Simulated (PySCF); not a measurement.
# [SiPH4]− (SMILES [SiH2-]P): an attempt with PySCF

Aim: energy and gradient of [SiPH4]−.

The calculation is run with PySCF 2.14.0.

4 further runs of the same task are left out: 2 that didn't finish, 2 set aside as unsound or not needed.

### Step 1. The structure to begin with

[SiPH4]−: 6 atoms, total charge -1, spin state singlet. As SMILES, `[SiH2-]P`. Geometry: relaxed at GFN2-xTB. This is one conformer, not always the lowest.

Bond lengths: Si1–P2 2.225 Å, Si1–H3 1.503 Å, Si1–H4 1.503 Å, P2–H5 1.375 Å, P2–H6 1.375 Å. Angles: Si1–P2–H5 94.0°, Si1–P2–H6 94.1°, P2–Si1–H3 96.4°, P2–Si1–H4 96.5°, H5–P2–H6 91.3°, H3–Si1–H4 96.7°.

### Step 2. The input as written

File geometry.xyz:

```xyz
6

Si     0.357650    -1.019850    -0.132620
P     -0.355230     1.071380     0.132600
H     -0.387090    -1.600590     1.036860
H     -0.642080    -1.408110    -1.185860
H      0.407400     1.565440    -0.899820
H      0.619350     1.391730     1.048840
```

File job.py:

```python
from pyscf import gto, dft

mol = gto.M(
    atom='geometry.xyz',
    basis='aug-cc-pvdz-dk',
    max_memory=1860,
    verbose=4,
    charge=-1,
)

mf = dft.RKS(mol)
mf.xc = 'qtp17'
mf = mf.sfx2c1e()
mf.disp = 'd4'
mf.kernel()

energy = mf.e_tot
print('Final energy', energy)
grad = mf.nuc_grad_method().kernel()
mf.analyze()
```

On the command line:

```sh
$ OMP_NUM_THREADS=1 python job.py
```

Output:

```text
PySCF version 2.14.0

[INPUT] num. atoms = 6
[INPUT] num. electrons = 34
[INPUT] charge = -1
[INPUT] spin (= nelec alpha-beta = 2S) = 0
[INPUT] symmetry False subgroup None
[INPUT] Mole.unit = angstrom
[INPUT] Symbol           X                Y                Z      unit          X                Y                Z       unit  Magmom
[INPUT]  1 Si     0.357650000000  -1.019850000000  -0.132620000000 AA    0.675860548451  -1.927237188138  -0.250615478640 Bohr   0.0
[INPUT]  2 P     -0.355230000000   1.071380000000   0.132600000000 AA   -0.671287411229   2.024614775337   0.250577684117 Bohr   0.0
[INPUT]  3 H     -0.387090000000  -1.600590000000   1.036860000000 AA   -0.731494085558  -3.024676737718   1.959381429517 Bohr   0.0
[INPUT]  4 H     -0.642080000000  -1.408110000000  -1.185860000000 AA   -1.213355350061  -2.660942253261  -2.240950622077 Bohr   0.0
[INPUT]  5 H      0.407400000000   1.565440000000  -0.899820000000 AA    0.769874423148   2.958252864439  -1.700413361406 Bohr   0.0
[INPUT]  6 H      0.619350000000   1.391730000000   1.048840000000 AA    1.170401875249   2.629988539341   1.982020348489 Bohr   0.0

nuclear repulsion = 83.5745441266326
number of shells = 36
number of NR pGTOs = 144
number of NR cGTOs = 90
basis = aug-cc-pvdz-dk
ecp = {}

******** <class 'pyscf.x2c.sfx2c1e.sfX2C1eRKS'> ********
method = sfX2C1eRKS
initial guess = minao
damping factor = 0
level_shift factor = 0
DIIS = <class 'pyscf.scf.diis.CDIIS'>
diis_start_cycle = 1
diis_space = 8
diis_damp = 0
SCF conv_tol = 1e-09
SCF conv_tol_grad = None
SCF max_cycles = 50
direct_scf = True
direct_scf_tol = 1e-13
XC library pyscf.dft.libxc version 7.0.0
    S. Lehtola, C. Steigemann, M. J.T. Oliveira, and M. A.L. Marques.,  SoftwareX 7, 1–5 (2018)
XC functionals = qtp17
radial grids:
    Treutler-Ahlrichs [JCP 102, 346 (1995); DOI:10.1063/1.469408] (M4) radial grids

becke partition: Becke, JCP 88, 2547 (1988); DOI:10.1063/1.454033
pruning grids: <function nwchem_prune>
grids dens level: 3
symmetrized grids: False
atomic radii adjust function: <function treutler_atomic_radii_adjust>
small_rho_cutoff = 0

******** <class 'pyscf.x2c.sfx2c1e.SpinFreeX2CHelper'> ********
approx = 1e
xuncontract = 1
Set gradient conv threshold to 3.16228e-05
Initial guess from minao.
tot grids = 77592
Calc dispersion correction with DFTD4.
Parameters: xc=qtp17, atm=True
RuntimeError: Functional 'qtp17' not known
```

Run time: 2.3 s. Hardware: 1 thread of Intel Xeon Platinum 8259CL at 2.50GHz (Skylake/Cascade Lake), shared host; peak memory 0.35 GiB.

### Step 3. What went wrong

The program refused the input.

The log says `RuntimeError: Functional 'qtp17' not known`. What is wrong: dispersion not defined. To mend it: dispersion none in place of D4.
